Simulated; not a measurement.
### Question
Si2Mo (MoSi2 or CaC2 type, I4/mmm) is relaxed with r²SCAN (plane waves, PAW). What lattice parameters of the conventional cell result?

### Answer
a = 3.202 Å, c = 7.819 Å.

### Question
Give the free coordinates with the occupied sites.

### Answer
In one choice of origin and axes:

```json
[
 {"atom": "Mo", "site": "2a", "symmetry": "4/mmm", "x": "0.0000", "y": "0.0000", "z": "0.0000"},
 {"atom": "Si", "site": "4e", "symmetry": "4mm", "x": "0.0000", "y": "0.0000", "z": "0.3353"}
]
```

### Question
Is it a metal or does it have a gap at this level?

### Answer
No gap at this level.

Measured, for comparison: a (Å) 3.205 [temperature not stated; as given in Orest Pavlosiuk, Przemysław Wojciech Swatek, Jian-Ping Wang et al., Physical review. B. (2022), arXiv:2202.05362] against 3.202; c (Å) 7.845 [temperature not stated; as given in Orest Pavlosiuk, Przemysław Wojciech Swatek, Jian-Ping Wang et al., Physical review. B. (2022), arXiv:2202.05362] against 7.819. The calculation is for a static lattice.

The cell was relaxed with r²SCAN under the symmetry of its start; of distortions, only those at the zone centre were tested. The run is not spin-polarised. Scalar-relativistic: spin–orbit coupling is off unless named, which matters more the heavier the elements.

Potentials: the later of the program's two PAW sets.
